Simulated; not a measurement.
# H₂O (triplet): correlated methods under varied settings at distance H1–H2 along a hydrogen transfer = 0.965 Å

Aim: run H₂O (triplet) at one geometry under a spread of methods and options, and see what each costs and gives.

Program: an electronic-structure code, Gaussian basis. Level of theory: the settings change from run to run. These are calculated values, not measurements.

4 further runs of the same task are left out: 4 that didn't finish.

### Step 1. The geometry

The geometry derives from fragments relaxed apart (PBE0/def2-TZVP) and kept rigid, so it is no stationary point. A hydrogen atom is moved between rigid fragments.

3 atoms, charge 0, spin multiplicity 3.

Atoms are counted from 1 here; the program's logs count them from 0.

No contacts short enough for the rule that draws bonds.

Coordinates:

| atom | x (Å) | y (Å) | z (Å) |
| --- | --- | --- | --- |
| H1 | 0.0000 | 0.0000 | -1.0713 |
| H2 | 0.0000 | 0.0000 | -0.1063 |
| O3 | 0.0000 | 0.0000 | 1.1777 |

### Step 2. CCSD(T) on ROHF/6-31G

The input, in.yaml:

```yaml
crystal:
  periodic: [false, false, false]
  atoms:
    - {symbol: H, position_ang: [0.000000, 0.000000, -1.071333]}
    - {symbol: H, position_ang: [0.000000, 0.000000, -0.106333]}
    - {symbol: O, position_ang: [0.000000, 0.000000, 1.177667]}
basis:
  gaussian: {orbitals: 6-31G}
magnetization: {spin_polarized: false, initial_magnetization: 2}
correlation: {method: ccsd_t, electrons: outside_noble_gas}
accuracy: high
```

On the command line:

```sh
$ dft run in.yaml --threads 1 --pin off --events-out ev --progress --plain --max-ram 2393MiB
```

Output:

```text
Functional definition: HF
  name "HF"
  cite "Fock, Z. Phys. 61, 126 (1930) doi:10.1007/BF01340294"
  parent pbe
  exchange = exact_x
  correlation = 0
220 factors; integrals over basis functions are off by at most 8.5e-9 eV
mean field evaluation 1: about -2062.6208 eV, gradient 9.5e0 eV
mean field evaluation 2: about -2062.6223 eV, gradient 9.5e0 eV
mean field evaluation 4: about -2063.3365 eV, gradient 1.8e0 eV
mean field evaluation 8: about -2063.5704 eV, gradient 5.0e-1 eV
mean field evaluation 16: about -2063.5774 eV, gradient 2.6e-8 eV
mean field evaluation 32: about -2063.5773 eV, gradient 4.5e-2 eV
mean field evaluation 64: about -2063.5773 eV, gradient 1.2e-1 eV
mean field evaluation 96: about -2063.5774 eV, gradient 1.1e-2 eV
mean field evaluation 128: about -2063.5774 eV, gradient 7.1e-3 eV
mean field evaluation 160: about -2057.8702 eV, gradient 1.7e0 eV
mean field -2063.57735899 eV, -75.8350692000 hartree, gradient 3.0e-8 eV, S^2 2.000000; 9 other end points of the search recorded, 0 dependent functions left out
mean field evaluation 192: about -2063.1564 eV, gradient 2.6e-4 eV
determinant -2063.57735899 eV, -75.8350692000 hartree, with singles and doubles -2066.62611407 eV, -75.9471088827 hartree
determinant -2063.07349899 eV, -75.8165526863 hartree, with singles and doubles -2065.44005634 eV, -75.9035220651 hartree
1 core orbitals not correlated: weight in the atoms' cores, before any rotation towards them, 1.000 or more for the frozen orbitals, at most 0.000 for the correlated occupied ones
reference -2063.57735899 eV, -75.8350692000 hartree; 5, 3 occupied and 7, 9 virtual orbitals, 220 factors
second order -2.24460162 eV of doubles, -0.14518063 eV of singles
cycle   1  -3.04860073 eV  change    1.5e-4 eV  update   7.0e-4
cycle   2  -3.04882450 eV  change   -2.2e-4 eV  update   4.8e-4
cycle   3  -3.04902723 eV  change   -2.0e-4 eV  update   1.4e-4
cycle   4  -3.04924382 eV  change   -2.2e-4 eV  update   7.7e-5
cycle   5  -3.04935850 eV  change   -1.1e-4 eV  update   2.8e-5
cycle   6  -3.04938653 eV  change   -2.8e-5 eV  update   8.9e-6
cycle   7  -3.04938624 eV  change    2.8e-7 eV  update   2.9e-6
cycle   8  -3.04938624 eV  change    3.9e-9 eV  update   1.3e-6
cycle   9  -3.04938737 eV  change   -1.1e-6 eV  update   3.6e-7
cycle  10  -3.04938761 eV  change   -2.5e-7 eV  update   1.1e-7
cycle  11  -3.04938784 eV  change   -2.2e-7 eV  update   4.4e-8
cycle  12  -3.04938780 eV  change    3.9e-8 eV  update   2.5e-8
cycle  13  -3.04938756 eV  change    2.4e-7 eV  update   4.2e-8
cycle  14  -3.04938754 eV  change    2.3e-8 eV  update   1.5e-8
cycle  15  -3.04938753 eV  change    5.8e-9 eV  update   3.6e-9
cycle  16  -3.04938753 eV  change    3.3e-9 eV  update   1.4e-9
cycle  17  -3.04938753 eV  change    1.4e-9 eV  update  4.0e-10
cycle  18  -3.04938753 eV  change   1.9e-10 eV  update  1.1e-10
perturbative correction -0.03078970 eV, -0.0011315005 hartree
Total energy: -2066.65753622 eV, -75.9482636252 hartree
```

It took 0.42 s on 1 thread of Arm Neoverse V1, shared host.

From the report: correlation -3.0802 eV; T1 0.053; largest double amplitude 0.10.

### Step 3. CCSD(T) on UHF/6-31G

The input, in.yaml:

```yaml
crystal:
  periodic: [false, false, false]
  atoms:
    - {symbol: H, position_ang: [0.000000, 0.000000, -1.071333]}
    - {symbol: H, position_ang: [0.000000, 0.000000, -0.106333]}
    - {symbol: O, position_ang: [0.000000, 0.000000, 1.177667]}
basis:
  gaussian: {orbitals: 6-31G, fitting: {mean_field: def2-universal-jkfit}}
magnetization: {spin_polarized: true, initial_magnetization: 2}
correlation: {method: ccsd_t, electrons: valence, diis_vectors: 1}
```

Launched as before.

Output:

```text
Functional definition: HF
  name "HF"
  cite "Fock, Z. Phys. 61, 126 (1930) doi:10.1007/BF01340294"
  parent pbe
  exchange = exact_x
  correlation = 0
113 factors; integrals over basis functions are off by at most 7.1e-2 eV
mean field evaluation 1: about -2063.1326 eV, gradient 8.0e0 eV
mean field evaluation 2: about -2063.7539 eV, gradient 3.9e0 eV
mean field evaluation 4: about -2063.9596 eV, gradient 6.5e-1 eV
mean field evaluation 8: about -2063.1326 eV, gradient 8.0e0 eV
mean field evaluation 16: about -2063.1558 eV, gradient 2.1e-5 eV
mean field evaluation 32: about -2063.8610 eV, gradient 1.4e0 eV
mean field evaluation 64: about -2044.3151 eV, gradient 4.6e0 eV
mean field evaluation 96: about -2063.9530 eV, gradient 7.3e-1 eV
mean field -2063.96777183 eV, -75.8494166073 hartree, gradient 2.4e-6 eV, S^2 2.064731; 7 other end points of the search recorded, 0 dependent functions left out
determinant -2063.96777183 eV, -75.8494166073 hartree, with singles and doubles -2066.63341518 eV, -75.9473771935 hartree
determinant -2063.15577702 eV, -75.8195763482 hartree, with singles and doubles -2065.44138514 eV, -75.9035708974 hartree
1 core orbitals not correlated: weight in the atoms' cores, before any rotation towards them, 1.000 or more for the frozen orbitals, at most 0.000 for the correlated occupied ones
reference -2063.96777183 eV, -75.8494166073 hartree; 5, 3 occupied and 7, 9 virtual orbitals, 113 factors
second order -2.12871238 eV of doubles, -0.00000000 eV of singles
cycle   1  -2.66543801 eV  change    2.1e-4 eV  update   9.8e-4
cycle   2  -2.66577296 eV  change   -3.3e-4 eV  update   6.8e-4
cycle   3  -2.66593768 eV  change   -1.6e-4 eV  update   2.0e-4
cycle   4  -2.66603702 eV  change   -9.9e-5 eV  update   8.6e-5
cycle   5  -2.66614985 eV  change   -1.1e-4 eV  update   4.2e-5
cycle   6  -2.66621585 eV  change   -6.6e-5 eV  update   2.0e-5
cycle   7  -2.66626075 eV  change   -4.5e-5 eV  update   1.2e-5
cycle   8  -2.66627095 eV  change   -1.0e-5 eV  update   7.1e-6
cycle   9  -2.66627263 eV  change   -1.7e-6 eV  update   4.9e-6
cycle  10  -2.66626749 eV  change    5.1e-6 eV  update   3.0e-6
cycle  11  -2.66626148 eV  change    6.0e-6 eV  update   1.7e-6
cycle  12  -2.66625786 eV  change    3.6e-6 eV  update   8.8e-7
perturbative correction -0.02464466 eV, -0.0009056747 hartree
Total energy: -2066.65867436 eV, -75.9483054511 hartree
```

Wall time 0.3 s (1 thread of Arm Neoverse V1, shared host).

From the report: ⟨S²⟩ of the determinant 2.065 (pure triplet: 2.00); correlation -2.6909 eV; T1 0.024; largest double amplitude 0.10.

### Step 4. NEVPT4(SD)(2,4)/6-31G

The input, in.yaml:

```yaml
crystal:
  periodic: [false, false, false]
  atoms:
    - {symbol: H, position_ang: [0.000000, 0.000000, -1.071333]}
    - {symbol: H, position_ang: [0.000000, 0.000000, -0.106333]}
    - {symbol: O, position_ang: [0.000000, 0.000000, 1.177667]}
basis:
  gaussian: {orbitals: 6-31G}
magnetization: {spin_polarized: false, initial_magnetization: 2}
correlation: {method: fic_nevpt4_sd, electrons: outside_noble_gas, active_space: {window: {electrons: 2, orbitals: 4}, states: [{multiplicity: 3, weights: [0.5, 1]}]}}
```

The command is unchanged.

Output:

```text
Functional definition: HF
  name "HF"
  cite "Fock, Z. Phys. 61, 126 (1930) doi:10.1007/BF01340294"
  parent pbe
  exchange = exact_x
  correlation = 0
210 factors; integrals over basis functions are off by at most 2.5e-8 eV
mean field evaluation 1: about -2062.6208 eV, gradient 9.5e0 eV
mean field evaluation 2: about -2062.6223 eV, gradient 9.5e0 eV
mean field evaluation 4: about -2063.3365 eV, gradient 1.8e0 eV
mean field evaluation 8: about -2063.5704 eV, gradient 5.0e-1 eV
mean field evaluation 16: about -2063.5774 eV, gradient 2.9e-6 eV
mean field evaluation 32: about -2063.0735 eV, gradient 1.1e-6 eV
mean field evaluation 64: about -2063.0735 eV, gradient 1.0e-6 eV
mean field -2063.57735896 eV, -75.8350691990 hartree, gradient 3.0e-6 eV, S^2 2.000000; 9 other end points of the search recorded, 0 dependent functions left out
reference -2063.57735896 eV, -75.8350691990 hartree; 6, 4 occupied and 7, 9 virtual orbitals, 210 factors
state -2063.17720828 eV, -75.8203639326 hartree
state -2050.99356003 eV, -75.3726231177 hartree
state -2063.17720828 eV, -75.8203639326 hartree; corrected -2066.59897466 eV, -75.9461115275 hartree
state -2050.99356003 eV, -75.3726231177 hartree; corrected -2065.67722660 eV, -75.9122379114 hartree
WARN: the results are in doubt because a perturber of the state at -2050.99356003 eV, -75.3726231177 hartree has the amplitude 1.14; its orbitals belong in the active space
Total energy: -2065.98447596 eV, -75.9235291168 hartree
In doubt: a perturber of the state at -2050.99356003 eV, -75.3726231177 hartree has the amplitude 1.14; its orbitals belong in the active space
```

It took 0.54 s on 1 thread of Arm Neoverse V1, shared host.

From the report: 8 determinants; active occupations (of the averaged states) 1.00, 0.66, 0.34, 0.00. Mind the lines of doubt at the end of the log.

### Step 5. The runs in one table

Where basis and cores are those of an earlier FCI/6-31G run (-2066.6677 eV), and the state is the same kind, the miss against it is given. † marks a result that the program doubts.

| level | correlated | functions | energy (eV) | from FCI (meV) | time |
| --- | --- | --- | --- | --- | --- |
| CCSD(T) on ROHF/6-31G | outside noble gas | 13 | -2066.6575 | 10.2 | 0.42 s |
| CCSD(T) on UHF/6-31G | valence | 13 | -2066.6587 | 9.1 | 0.3 s |
| NEVPT4(SD)(2,4)/6-31G (mean of several states) † | outside noble gas | 13 | -2065.9845 |  | 0.54 s |

### Step 6. Outcome

```
quantity                                                     value
    runs                                                         3
quickest                               CCSD(T) on UHF/6-31G, 0.3 s
 slowest  NEVPT4(SD)(2,4)/6-31G (mean of several states) †, 0.54 s
```

Total energies in different bases, with other cores or another treatment of relativity can't be set against each other. The times lie within a factor of two. Among the correlated runs with a miss given, it spans +9 to +10 meV.
